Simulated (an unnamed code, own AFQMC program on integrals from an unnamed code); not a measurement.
# BNH4 (singlet): AFQMC on the coupled-cluster ladder at scale of all distances = 1.100, 6-31G, part 2 of 2

unnamed code, Gaussian basis, and an in-house AFQMC program on its integrals; all values are calculated; 6-31G, frozen cores. The steps go on from the part before.

## (11) Phaseless AFQMC, single-determinant trial on RHF

It reads the integrals that the CCSD(T) run on this determinant wrote.

The run is started by

```
$ afqmc ham --method phaseless --trial hf --walkers 360 --populations 1 --least-time 40 --time-step 0.005 --steps-per-block 20 --equilibration-blocks 112 --max-blocks 600 --target-error 0.00126 --factor-cut 1e-05 --seed 9960 --taylor-order 6
```

Standard output:

```text
orbitals 24  electrons 6 6  factors 171 of 386
reference energy -81.41889307 Eh
CCSD correlation -0.20250352 Eh in 10 cycles, weight of the determinant in the CISD state 0.8969
energy of the start -81.418893 Eh
 block  time / (1/Eh)  mean weight  energy / Eh
     1     0.100  1.0018  -81.465988
     2     0.200  1.0008  -81.497584
     3     0.300  1.0013  -81.525486
     4     0.400  1.0013  -81.557285
     5     0.500  1.0014  -81.569100
     6     0.600  1.0019  -81.584938
     7     0.700  1.0021  -81.580873
     8     0.800  1.0008  -81.577511
     9     0.900  0.9998  -81.585715
    10     1.000  1.0004  -81.586840
    18     1.800  1.0000  -81.607781
    35     3.500  1.0021  -81.622342
    52     5.200  1.0000  -81.629568
    69     6.900  0.9990  -81.636611
    86     8.600  0.9994  -81.623959
   103    10.300  1.0001  -81.658254
   120    12.000  1.0002  -81.617340
   137    13.700  0.9987  -81.628772
   154    15.400  1.0003  -81.623711
   171    17.100  1.0001  -81.624519
   188    18.800  1.0012  -81.640636
   205    20.500  0.9988  -81.648501
   222    22.200  0.9994  -81.625670
   239    23.900  1.0009  -81.640688
   256    25.600  0.9999  -81.637169
   273    27.300  1.0002  -81.622332
   290    29.000  1.0004  -81.647944
   307    30.700  0.9987  -81.633229
   324    32.400  0.9997  -81.608387
   341    34.100  1.0009  -81.623397
   358    35.800  0.9991  -81.618754
   375    37.500  1.0005  -81.621818
   392    39.200  1.0007  -81.640918
   409    40.900  0.9995  -81.662371
   426    42.600  0.9997  -81.624994
   443    44.300  0.9995  -81.645612
   460    46.000  1.0000  -81.634235
   477    47.700  0.9990  -81.628939
   494    49.400  1.0005  -81.623050
   511    51.100  0.9996  -81.607396
   528    52.800  0.9996  -81.594714
   545    54.500  1.0012  -81.662708
   562    56.200  0.9998  -81.656082
   579    57.900  0.9999  -81.629443
   596    59.600  1.0009  -81.620741
   613    61.300  1.0008  -81.620071
   630    63.000  1.0002  -81.627624
   647    64.700  1.0006  -81.600059
   664    66.400  1.0000  -81.598906
   681    68.100  1.0002  -81.622843
   698    69.800  1.0004  -81.624771
blocks merged  error / Eh  count
     1  0.000648  600
     2  0.000870  300
     4  0.001131  150
     8  0.001402  75
    16  0.001755  37
    32  0.001683  18
    64  0.001845  9
energy -81.630371 +/- 0.001755 Eh
```

Energy -2221.2756 ± 0.0478 eV. Caveats: constraint bias not in the error.

## (12) Free-projection AFQMC, CISD trial on RHF

It reads the integrals that the CCSD(T) run on this determinant wrote.

The run is started by

```
$ afqmc ham --method free --trial cisd --walkers 180 --time-step 0.03 --max-blocks 80 --target-error 0.00042 --factor-cut 1e-05 --seed 438 --times 0,0.21,0.42,0.81,1.2,1.8,2.4,3 --taylor-order 8
```

Standard output:

```text
orbitals 24  electrons 6 6  factors 171 of 386
reference energy -81.41889307 Eh
CCSD correlation -0.20250352 Eh in 10 cycles, weight of the determinant in the CISD state 0.8969
repeat  energy at the last time / Eh  error
    10  -81.626355  0.000710
    20  -81.626555  0.000624
    30  -81.627023  0.000456
    40  -81.627235  0.000369
time / (1/Eh)  energy / Eh  error  mean overlap
  0.00  -81.621348  0.000366  1.1131
  0.21  -81.624317  0.000383  1.1138
  0.42  -81.625442  0.000341  1.1122
  0.81  -81.626145  0.000279  1.1192
  1.20  -81.626721  0.000241  1.1196
  1.80  -81.627514  0.000291  1.1028
  2.40  -81.627750  0.000360  1.0944
  3.00  -81.627292  0.000366  1.1057
energy -81.627292 +/- 0.000366 Eh
```

Energy -2221.1918 ± 0.0100 eV. Caveats: remainder of the start not in the error.

## (13) UHF

File in.yaml:

```yaml
crystal:
  periodic: [false, false, false]
  atoms:
    - {symbol: B, position_ang: [0.000000, 0.000000, 0.843871]}
    - {symbol: N, position_ang: [0.000000, 0.000000, -0.679596]}
    - {symbol: H, position_ang: [0.000000, 1.151594, 1.482327]}
    - {symbol: H, position_ang: [0.000000, -1.151594, 1.482327]}
    - {symbol: H, position_ang: [0.000000, 0.925486, -1.285981]}
    - {symbol: H, position_ang: [0.000000, -0.925486, -1.285981]}
basis:
  gaussian: {orbitals: 6-31G}
magnetization: {spin_polarized: true, initial_magnetization: 0}
hamiltonian: {xc: hf}
output: {orbitals: {seedname: orbitals}}
```

The run is started by

```
$ dft run in.yaml --threads 1 --pin off --events-out ev --progress --plain --max-ram 1382MiB
```

Standard output:

```text
Functional definition: HF
  name "HF"
  cite "Fock, Z. Phys. 61, 126 (1930) doi:10.1007/BF01340294"
  parent pbe
  exchange = exact_x
  correlation = 0
386 factors; integrals over basis functions are off by at most 3.1e-4 eV
mean field evaluation 1: about -2214.1181 eV, gradient 1.6e1 eV
mean field evaluation 2: about -2214.1145 eV, gradient 1.6e1 eV
mean field evaluation 4: about -2215.5034 eV, gradient 1.5e0 eV
mean field evaluation 8: about -2215.5209 eV, gradient 3.0e-4 eV
mean field -2215.52094700 eV, -81.4188930682 hartree, gradient 1.6e-5 eV, S^2 0.000000; 0 other end points of the search recorded, 0 dependent functions left out
reference -2215.52094700 eV, -81.4188930682 hartree; 8, 8 occupied and 18, 18 virtual orbitals, 386 factors
Total energy: -2215.52094700 eV, -81.4188930682 hartree
```

It took 0.15 s on 1 thread of Intel Xeon Platinum 8488C (Sapphire Rapids), shared host.

From the report: ⟨S²⟩ of the determinant 0.000 (pure singlet: 0.00).

## (14) All levels side by side

On the RHF determinant, counted from CCSDT(Q) (a yardstick, not exact):

| level | energy (eV) | from CCSDT(Q) (kcal/mol) | statistical error (kcal/mol) |
| --- | --- | --- | --- |
| HF | -2215.5209 | +130.86 |  |
| MP2 | -2220.3626 | +19.21 |  |
| CCSD | -2221.0314 | +3.79 |  |
| CCSD(T) | -2221.1667 | +0.67 |  |
| CCSDT(Q) | -2221.1956 | 0.00 |  |
| Phaseless AFQMC, CISD trial, step 0.005, 180 walkers | -2221.1828 | +0.29 | 0.21 |
| Phaseless AFQMC, single-determinant trial, step 0.005, 360 walkers | -2221.2756 | -1.84 | 1.10 |
| Free-projection AFQMC, CISD trial, step 0.03, 180 walkers | -2221.1918 | +0.09 | 0.23 |

The functionals' totals stand on their own zeros and serve differences with other points: PBE -2227.680 eV; r2SCAN -2229.276 eV; PBE0 -2227.857 eV; B3LYP -2231.028 eV; wB97M-V -2229.436 eV; B2PLYP -2227.295 eV.

## (15) What came out

What follows sums up all 2 parts.

| quantity | value |
| --- | --- |
| CCSD(T) on RHF from CCSDT(Q) | +0.67 kcal/mol |
| Phaseless AFQMC, CISD trial on RHF from CCSDT(Q) | +0.29 ± 0.21 kcal/mol |
| Phaseless AFQMC, single-determinant trial on RHF from CCSDT(Q) | -1.84 ± 1.10 kcal/mol |
| Free-projection AFQMC, CISD trial on RHF from CCSDT(Q) | +0.09 ± 0.23 kcal/mol |

In words: On RHF the phaseless walk with the CISD trial lies +0.29 kcal/mol from CCSDT(Q), within three error bars. Free projection has no constraint; at the last time it gives +0.09 ± 0.23 kcal/mol. Error bars are statistical and leave out the constraint, the time step and what remains of the start.
